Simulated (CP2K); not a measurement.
**C3H3NO (oxazole) at HF/def2-SVP**

What is the energy change on altering one bond length of C3H3NO (oxazole) at HF/def2-SVP? 

The calculation is run with CP2K 2026.2.

1 further run of the same task is left out (set aside as unsound or not needed).

**The experiment to reproduce.**

From NIST CCCBDB, for the gas: dipole moment 1.5 D.

The runs below are set against these values where they give the same quantity.

## (1) The structure to begin with

C3H3NO has 8 atoms, charge 0, and is taken as a singlet. SMILES: `c1cocn1`. The shape is that of a PBE0-D4/def2-TZVP optimisation.

Bond lengths: C1–C2 1.348 Å, C2–O3 1.358 Å, O3–C4 1.344 Å, C1–N5 1.382 Å, C4–N5 1.285 Å, C1–H6 1.078 Å, C2–H7 1.076 Å, C4–H8 1.079 Å. Some angles: C1–C2–O3 107.9°, C2–C1–N5 109.0°, C2–O3–C4 104.3°, O3–C4–N5 114.7°, C1–N5–C4 104.2°, C1–C2–H7 135.2°, O3–C2–H7 117.0°, C2–C1–H6 129.0°, N5–C1–H6 122.1°, O3–C4–H8 116.9°.

## (2) The energy at HF/def2-SVP

Contents of mol.inp:

```
&global
   project mol
   run_type ENERGY
   print_level MEDIUM
&end global

&force_eval
   method Quickstep
   &dft
      basis_set_file_name ./def2_svp.basis
      potential_file_name POTENTIAL
      &qs
         method GAPW
         eps_default 1.0E-10
      &end qs
      &mgrid
         cutoff 280
         rel_cutoff 50
         ngrids 4
      &end mgrid
      # isolated system
      &poisson
         periodic NONE
         poisson_solver MULTIPOLE
      &end poisson
      # self-consistent field
      &scf
         scf_guess ATOMIC
         eps_scf 1.0E-07
         max_scf 80
         added_mos 10
         &diagonalization
            algorithm STANDARD
         &end diagonalization
         &mixing
            method DIRECT_P_MIXING
            alpha 0.4
         &end mixing
      &end scf
      # exchange and correlation
      &xc
         &xc_functional NONE
         &end xc_functional
         # exact exchange
         &hf
            fraction 1
            &screening
               eps_schwarz 1.0E-10
            &end screening
            &memory
               max_memory 1050
            &end memory
         &end hf
      &end xc
      # extra output
      &print
         &moments
            periodic F
            reference COM
            max_moment 1
         &end moments
         &mo ON
            energies T
            occupation_numbers T
            ndigits 6
            &each
               qs_scf 0
            &end each
            add_last NUMERIC
         &end mo
         &lowdin ON
         &end lowdin
         &hirshfeld OFF
         &end hirshfeld
      &end print
   &end dft
   &subsys
      # box in angstrom
      &cell
         abc 10.4 10.7 8.5
         periodic NONE
      &end cell
      &coord
         C      4.788150     6.197450     4.566050
         C      5.853450     5.464150     4.184550
         O      5.393650     4.276850     3.710850
         C      4.057850     4.363350     3.835250
         N      3.635950     5.470750     4.333250
         H      4.763750     7.188750     4.988650
         H      6.919150     5.613050     4.177750
         H      3.480850     3.511250     3.511350
      &end coord
      &kind C
         basis_set def2-SVP
         potential ALL
         lebedev_grid 194
         radial_grid 100
      &end kind
      &kind O
         basis_set def2-SVP
         potential ALL
         lebedev_grid 194
         radial_grid 100
      &end kind
      &kind N
         basis_set def2-SVP
         potential ALL
         lebedev_grid 194
         radial_grid 100
      &end kind
      &kind H
         basis_set def2-SVP
         potential ALL
         lebedev_grid 194
         radial_grid 100
      &end kind
   &end subsys
&end force_eval
```

Started as:

```sh
$ OMP_NUM_THREADS=1 cp2k.psmp mol.inp > mol.out
```

The program printed:

```text
CP2K| version string:                                       CP2K version 2026.2
 CP2K| Input file name                                                   mol.inp

 GLOBAL| Basis set file name                                    ./def2_svp.basis
 GLOBAL| Potential file name                                           POTENTIAL
 GLOBAL| Coordinate file name                                      __STD_INPUT__
 GLOBAL| Method name                                                        CP2K
 GLOBAL| Project name                                                        mol
 GLOBAL| Run type                                                         ENERGY
 GLOBAL| FFT library                                                       FFTW3
 GLOBAL| Diagonalization library                                       ScaLAPACK
 GLOBAL| Global print level                                               MEDIUM
 GLOBAL| Total number of message passing processes                             1
 GLOBAL| Number of threads for this process                                    1
 GLOBAL| CPU model name                                                  UNKNOWN

 CELL| Volume [angstrom^3]:                                           945.880000
 CELL| Vector a [angstrom]:      10.400     0.000     0.000   |a| =    10.400000
 CELL| Vector b [angstrom]:       0.000    10.700     0.000   |b| =    10.700000
 CELL| Vector c [angstrom]:       0.000     0.000     8.500   |c| =     8.500000
 CELL| Angle (b,c), alpha [degree]:                                    90.000000
 CELL| Angle (a,c), beta  [degree]:                                    90.000000
 CELL| Angle (a,b), gamma [degree]:                                    90.000000
 CELL| Numerically orthorhombic:                                             YES
 CELL| Periodicity                                                          NONE

 GENERATE|  Preliminary Number of Bonds generated:                             0
 GENERATE|  Achieved consistency in connectivity generation.

 PW_GRID| Information for grid number                                          1
 PW_GRID| Cutoff [a.u.]                                                     27.8
 PW_GRID| spherical cutoff:                                                   NO
 PW_GRID|   Bounds   1              0      49                Points:          50
 PW_GRID|   Bounds   2              0      49                Points:          50
 PW_GRID|   Bounds   3              0      49                Points:          50
 PW_GRID| Volume element (a.u.^3)  0.5106E-01     Volume (a.u.^3)      6383.1147
 PW_GRID| Grid span                                                    HALFSPACE

 DFT| Spin restricted Kohn-Sham (RKS) calculation                            RKS
 DFT| Multiplicity                                                             1
 DFT| Number of spin states                                                    1
 DFT| Charge                                                                   0
 DFT| Self-interaction correction (SIC)                                       NO
 DFT| Cutoffs: density                                              1.000000E-10
 DFT|          gradient                                             1.000000E-10
 DFT|          tau                                                  1.000000E-10
 DFT|          cutoff_smoothing_range                               0.000000E+00
 DFT| XC density smoothing                                                  NONE
 DFT| XC derivatives                                                          PW

 FUNCTIONAL| NO EXCHANGE-CORRELATION FUNCTIONAL USED.

 QS| Method:                                                                GAPW
 QS| Density plane wave grid type                        NON-SPHERICAL FULLSPACE
 QS| Number of grid levels:                                                    4
 QS| Density cutoff [a.u.]:                                                140.0
 QS| Multi grid cutoff [a.u.]: 1) grid level                               140.0
 QS|                           2) grid level                                46.7
 QS|                           3) grid level                                15.6
 QS|                           4) grid level                                 5.2
 QS| Grid level progression factor:                                          3.0
 QS| Relative density cutoff [a.u.]:                                        25.0
 QS| Interaction thresholds: eps_pgf_orb:                                1.0E-05
 QS|                         eps_filter_matrix:                          0.0E+00
 QS|                         eps_core_charge:                            1.0E-12
 QS|                         eps_rho_gspace:                             1.0E-10
 QS|                         eps_rho_rspace:                             1.0E-10
 QS|                         eps_gvg_rspace:                             1.0E-05
 QS|                         eps_ppl:                                    1.0E-02
 QS|                         eps_ppnl:                                   1.0E-07
 QS| GAPW|      One center basis from orbital basis primitives
 QS| GAPW|                   eps_fit:                                    1.0E-04
 QS| GAPW|                   eps_iso:                                    1.0E-12
 QS| GAPW|                   eps_svd:                                    1.0E-08
 QS| GAPW|                   eps_cpc:                                    1.0E-10
 QS| GAPW|   atom-r-grid: quadrature:                                     GC_LOG
 QS| GAPW|      atom-s-grid:  max l :                                          4
 QS| GAPW|      max_l_rho0 :                                                   2

 ATOMIC KIND INFORMATION
[... 220 lines left out ...]
  Step     Update method      Time    Convergence         Total energy    Change
[... 1 line left out ...]
  Decoupling Energy:                                              -0.0000044328
[... 2 lines left out ...]
  Decoupling Energy:                                               0.0000409726
[... 1 line left out ...]
  Decoupling Energy:                                               0.0000776519
[... 1 line left out ...]
  Decoupling Energy:                                               0.0000994069
[... 1 line left out ...]
  Decoupling Energy:                                               0.0001123121
[... 1 line left out ...]
  Decoupling Energy:                                               0.0001197483
[... 1 line left out ...]
  Decoupling Energy:                                               0.0001280591
[... 1 line left out ...]
  Decoupling Energy:                                               0.0001280483
[... 1 line left out ...]
  Decoupling Energy:                                               0.0001286046
[... 1 line left out ...]
  Decoupling Energy:                                               0.0001290896
[... 1 line left out ...]
  Decoupling Energy:                                               0.0001288317
[... 1 line left out ...]
  Decoupling Energy:                                               0.0001290530
[... 1 line left out ...]
  Decoupling Energy:                                               0.0001289860
[... 1 line left out ...]
  Decoupling Energy:                                               0.0001290593
    14 DIIS/Diag.  0.43E-04    0.4     0.00001323      -244.4439025860 -1.30E-08
  Decoupling Energy:                                               0.0001290609
    15 DIIS/Diag.  0.14E-04    0.4     0.00000744      -244.4439025869 -9.30E-10
  Decoupling Energy:                                               0.0001290672
    16 DIIS/Diag.  0.94E-05    0.4     0.00000369      -244.4439025872 -3.12E-10
  Decoupling Energy:                                               0.0001290722
    17 DIIS/Diag.  0.33E-05    0.4     0.00000168      -244.4439025873 -7.63E-11
  Decoupling Energy:                                               0.0001290719
    18 DIIS/Diag.  0.18E-05    0.4     0.00000089      -244.4439025873 -1.09E-11
  Decoupling Energy:                                               0.0001290728
    19 DIIS/Diag.  0.79E-06    0.4     0.00000057      -244.4439025873 -3.78E-12
  Decoupling Energy:                                               0.0001290726
    20 DIIS/Diag.  0.43E-06    0.4     0.00000020      -244.4439025873 -1.14E-12
  Decoupling Energy:                                               0.0001290725
    21 DIIS/Diag.  0.19E-06    0.4     0.00000011      -244.4439025873 -5.68E-14
  Decoupling Energy:                                               0.0001290725
    22 DIIS/Diag.  0.13E-06    0.4     0.00000003      -244.4439025873 -8.53E-14

  *** SCF run converged in    22 steps ***

  Electronic density on regular grids:        -27.1811744256        8.8188255744
  Core density on regular grids:               36.0000000000        0.0000000000
  Hard and soft densities (Lebedev):          -60.5287903649      -51.7099679506
  Total Rho_soft + Rho1_hard - Rho1_soft      -35.9999968399
  Total charge density (r-space):               0.0000031601
  Total Rho_soft + Rho0_soft (g-space):         0.0000030667

  Overlap energy of the core charge distribution:               0.00000867163271
  Self energy of the core charge distribution:               -212.27935870481494
  Core Hamiltonian energy:                                    -34.34649252932981
  Hartree energy:                                              75.13682789569134
  Exchange-correlation energy:                                  0.00000000000000
  Hartree-Fock Exchange energy:                               -31.42298034066150

  GAPW| Exc from hard and soft atomic rho1:                     0.00000000000000
  GAPW| local Eh = 1 center integrals:                        -41.53190757981635

  Total energy:                                              -244.44390258729854

 MO| EIGENVALUES AND OCCUPATION NUMBERS
 MO|
 MO|  Index      Eigenvalue [a.u.]        Eigenvalue [eV]             Occupation
 MO|      1             -20.639519            -561.629877               2.000000
 MO|      2             -15.566543            -423.587167               2.000000
 MO|      3             -11.339586            -308.565821               2.000000
[... 24 lines of this table left out ...]
 MO|     28               0.515529              14.028268               0.000000
 MO| Sum:                                                              36.000000
 MO| E(Fermi):           -0.353117 a.u.         -9.608806 eV
 MO| Band gap:            0.500996 a.u.         13.632794 eV

 !-----------------------------------------------------------------------------!
                     Mulliken Population Analysis

 #  Atom  Element  Kind  Atomic population                           Net charge
       1     C        1          5.963045                              0.036955
       2     C        1          5.840237                              0.159763
       3     O        2          8.406273                             -0.406273
[... 4 lines of this table left out ...]
       8     H        4          0.924392                              0.075608
 # Total charge                             36.000000                 -0.000000

 !-----------------------------------------------------------------------------!

 LOWDIN POPULATION ANALYSIS

 #  Atom  Element  Kind  Atomic population                           Net charge
       1     C        1          6.022013                             -0.022013
       2     C        1          5.951288                              0.048712
       3     O        2          8.083538                             -0.083538
[... 4 lines of this table left out ...]
       8     H        4          0.974285                              0.025715
 # Total charge                             36.000000                 -0.000000

 ELECTRIC/MAGNETIC MOMENTS
  Reference Point [Bohr]              9.00391934      9.68552442      7.77126967
  Charges
    Electronic=    -36.00000000    Core=    36.00000000    Total=    -0.00000000
  Dipoles are based on the traditional operator.
  Dipole moment [Debye]
    X=  0.1515086E+01 Y= -0.1785820E+00 Z= -0.1780351E+00  Total=      1.5359277

 ENERGY| Total FORCE_EVAL ( QS ) energy [hartree]           -244.443902587298538

 MEMORY| Estimated peak process memory [MiB]                                 521

 -------------------------------------------------------------------------------
 ----                             MULTIGRID INFO                            ----
 -------------------------------------------------------------------------------
 count for grid        1:           6060          cutoff [a.u.]          140.00
 count for grid        2:           1469          cutoff [a.u.]           46.67
 count for grid        3:            453          cutoff [a.u.]           15.56
 count for grid        4:             16          cutoff [a.u.]            5.19
 total gridlevel count  :           7998

 -------------------------------------------------------------------------------
 -                                                                             -
 -                                T I M I N G                                  -
 -                                                                             -
 -------------------------------------------------------------------------------
 SUBROUTINE                       CALLS  ASD         SELF TIME        TOTAL TIME
                                MAXIMUM       AVERAGE  MAXIMUM  AVERAGE  MAXIMUM
 CP2K                                 1  1.0    0.015    0.015   10.909   10.909
 qs_energies                          1  2.0    0.000    0.000   10.631   10.631
 scf_env_do_scf                       1  3.0    0.000    0.000   10.497   10.497
 scf_env_do_scf_inner_loop           22  4.0    0.002    0.002   10.497   10.497
 qs_ks_update_qs_env                 22  5.0    0.000    0.000    8.607    8.607
 rebuild_ks_matrix                   22  6.0    0.000    0.000    8.606    8.606
 qs_ks_build_kohn_sham_matrix        22  7.0    0.003    0.003    8.606    8.606
 hfx_ks_matrix                       22  8.0    0.000    0.000    4.835    4.835
 integrate_four_center               22  9.0    0.004    0.004    4.834    4.834
 integrate_four_center_main          22 10.0    0.003    0.003    3.607    3.607
 integrate_four_center_bin           22 11.0    3.604    3.604    3.604    3.604
 fft_wrap_pw1pw2                    247  9.3    0.003    0.003    3.338    3.338
 fft_wrap_pw1pw2_140                112 10.2    0.035    0.035    3.119    3.119
 qs_rho_update_rho_low               23  5.0    0.000    0.000    1.950    1.950
 calculate_rho_elec                  23  6.0    0.074    0.074    1.937    1.937
 -------------------------------------------------------------------------------

 -------------------------------------------------------------------------------
```

Wall time 11 s (1 thread of Arm Neoverse V2, shared host); peak memory 0.5 GiB.

[end of part 1 of 2]
